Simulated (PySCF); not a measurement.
Calculation: PySCF 2.14.0 with B3LYP-D3(BJ)/def2-TZVP.

```python
import json, numpy as np
from pyscf import gto, dft
from fastk import lowrank_exchange
atoms = """
C      1.627487     0.235860     0.320007
C      0.349565     0.050655     0.068725
C     -0.830238    -0.804058     0.188781
C     -0.886617     0.555248    -0.526358
H      2.208689    -0.503554     0.858238
H      2.140735     1.133882    -0.003030
H     -0.892177    -1.697706    -0.421760
H     -1.319277    -0.887071     1.152709
H     -1.412541     1.363728    -0.031416
H     -0.985623     0.553016    -1.605895
"""
def scf(charge, spin, dm0=None):
    mol = gto.M(atom=atoms, basis='def2-tzvp', ecp={}, charge=charge, spin=spin, verbose=4, max_memory=1680)
    mf = dft.KS(mol, xc='b3lyp').density_fit(auxbasis="def2-universal-jkfit")
    mf.disp = 'd3bj'
    mf.grids.level = 3
    mf.conv_tol = 1e-8
    mf.max_cycle = 60
    mf.kernel(dm0)
    if not mf.converged:
        mf = mf.newton().run(mf.mo_coeff, mf.mo_occ).undo_soscf()
    return mf
mf = scf(0, 0)
lowrank_exchange(mf)  # same exchange matrices as the stock routine, built faster for response steps
e, occ = np.ravel(mf.mo_energy), np.ravel(mf.mo_occ)
ev = 27.211386245988
occupied, empty = np.sort(e[occ > 0]) * ev, np.sort(e[occ == 0]) * ev
print("highest occupied levels (eV):", np.round(occupied[-6:], 3))
print("lowest empty levels (eV):", np.round(empty[:6], 3))
res = dict(converged=bool(mf.converged), energy=mf.e_tot, dispersion=float(mf.get_dispersion()) if mf.do_disp() else 0.0, nlc=bool(mf.do_nlc()), nao=mf.mol.nao, cycles=mf.cycles,
           occupied=occupied[-8:].tolist(), empty=empty[:8].tolist(), dipole=mf.dip_moment().tolist(), s2=float(mf.spin_square()[0]),
           mulliken=mf.mulliken_pop(verbose=3)[1].tolist(), meta_lowdin=mf.mulliken_meta(verbose=3)[1].tolist())
mf.grids = dft.gen_grid.Grids(mf.mol).set(level=1).build()  # coarser grid for the response steps
res["stable_to_uks"] = bool(mf.stability(internal=False, external=True, return_status=True)[3])
json.dump(res, open("result.json", "w"))
```

Output (fastk is a local helper that only speeds up exchange builds; the second block of atomic charges is the meta-Löwdin one):

```
nuclear repulsion = 109.647335759939
number of shells = 68
number of NR pGTOs = 232
number of NR cGTOs = 160
basis = def2-tzvp
ecp = {}

******** <class 'pyscf.df.df_jk.DFRKS'> ********
method = DFRKS
initial guess = minao
damping factor = 0
level_shift factor = 0
DIIS = <class 'pyscf.scf.diis.CDIIS'>
diis_start_cycle = 1
diis_space = 8
diis_damp = 0
SCF conv_tol = 1e-08
SCF conv_tol_grad = None
SCF max_cycles = 60
direct_scf = False
XC library pyscf.dft.libxc version 7.1.2
    S. Lehtola, C. Steigemann, M. J. T. Oliveira, and M. A. L. Marques,  SoftwareX 7, 1–5 (2018)
XC functionals = b3lyp
    P. J. Stephens, F. J. Devlin, C. F. Chabalowski, and M. J. Frisch,  J. Phys. Chem. 98, 11623 (1994)
radial grids:
    Treutler-Ahlrichs [JCP 102, 346 (1995); DOI:10.1063/1.469408] (M4) radial grids

becke partition: Becke, JCP 88, 2547 (1988); DOI:10.1063/1.454033
grids dens level: 3
symmetrized grids: False
small_rho_cutoff = 0
Initial guess from minao.
tot grids = 115320
******** <class 'pyscf.df.df.DF'> ********
auxbasis = def2-universal-jkfit
Calc dispersion correction with DFTD3.
Parameters: xc=b3lyp, version=d3bj, atm=False
init E= -156.480688948999
  HOMO = -0.310853029703406  LUMO = -0.0797789133251783  gap/eV = 6.28785
cycle= 1 E= -155.998484283655  delta_E= 0.482  |g|= 0.367  |ddm|= 2.32
  HOMO = -0.197837467003176  LUMO = 0.0432305038244399  gap/eV = 6.55979
cycle= 2 E= -155.990087448645  delta_E= 0.0084  |g|= 0.412  |ddm|= 0.887
  HOMO = -0.266679600027846  LUMO = -0.00626069211001479  gap/eV = 7.08636
cycle= 3 E= -156.035768688519  delta_E= -0.0457  |g|= 0.0335  |ddm|= 0.548
  HOMO = -0.263568778734665  LUMO = -0.00262728638754695  gap/eV = 7.10058
cycle= 4 E= -156.035791667333  delta_E= -2.3e-05  |g|= 0.0315  |ddm|= 0.0465
  HOMO = -0.264332207500825  LUMO = -0.00358664720151225  gap/eV = 7.09525
cycle= 5 E= -156.03601934049  delta_E= -0.000228  |g|= 0.00628  |ddm|= 0.0224
  HOMO = -0.264706531931466  LUMO = -0.00376410578645547  gap/eV = 7.10061
cycle= 6 E= -156.036028710551  delta_E= -9.37e-06  |g|= 0.00214  |ddm|= 0.00586
  HOMO = -0.264510388414475  LUMO = -0.00366436474676846  gap/eV = 7.09798
cycle= 7 E= -156.036029849146  delta_E= -1.14e-06  |g|= 0.000167  |ddm|= 0.00149
  HOMO = -0.264514903815961  LUMO = -0.00366099856506708  gap/eV = 7.09820
cycle= 8 E= -156.036029855385  delta_E= -6.24e-09  |g|= 3.09e-05  |ddm|= 0.000173
  HOMO = -0.264516624214089  LUMO = -0.00366093112284105  gap/eV = 7.09824
Extra cycle  E= -156.036029854794  delta_E= 5.91e-10  |g|= 5.75e-05  |ddm|= 7.39e-05
converged SCF energy = -156.036029854794
highest occupied levels (eV): [-12.823 -11.886 -10.251  -8.537  -8.102  -7.198]
lowest empty levels (eV): [-0.1    1.371  1.969  2.269  2.645  2.902]
Calc dispersion correction with DFTD3.
Parameters: xc=b3lyp, version=d3bj, atm=False
Dipole moment(X, Y, Z, Debye): -0.43389, -0.06288, -0.08533
 ** Mulliken atomic charges  **
charge of    0C =     -0.28000
charge of    1C =     -0.00212
charge of    2C =     -0.18548
charge of    3C =     -0.18526
charge of    4H =      0.11413
charge of    5H =      0.11414
charge of    6H =      0.10617
charge of    7H =      0.10616
charge of    8H =      0.10613
charge of    9H =      0.10613
 ** Mulliken atomic charges  **
charge of    0C =     -0.27792
charge of    1C =      0.02616
charge of    2C =     -0.24427
charge of    3C =     -0.24426
charge of    4H =      0.12052
charge of    5H =      0.12052
charge of    6H =      0.12481
charge of    7H =      0.12481
charge of    8H =      0.12481
charge of    9H =      0.12481
tot grids = 35552
rhf_real2complex: lowest eigs of H = [0.20833026 0.23448562 0.25697266]
<class 'pyscf.df.df_jk.DFRKS'> wavefunction is stable in the real -> complex stability analysis
rhf_external: lowest eigs of H = [0.1055462  0.21032861 0.24545   ]
<class 'pyscf.df.df_jk.DFRKS'> wavefunction is stable in the RHF/RKS -> UHF/UKS stability analysis
```

Cost: very roughly 40 core-seconds.
